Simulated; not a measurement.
According to PBE in a plane-wave PAW code, Pb in the fcc (Cu type) structure (Fm-3m) relaxes to a = 5.041 Å. Pb has 12 nearest neighbours from 3.56 Å (cuboctahedral).

Electronic character: metallic (no gap).

Measured, for comparison: a (Å) 4.902 [static lattice; 0 K; as given in Gábor I. Csonka, John P. Perdew, Adrienn Ruzsinszky et al., Physical Review B (2009), arXiv:0903.4037] against 5.041. The calculation is for a static lattice.

The cell was relaxed with PBE under the symmetry of its start. Spin–orbit coupling is left out wherever it is not named.

Potentials: the later of the program's two PAW sets.
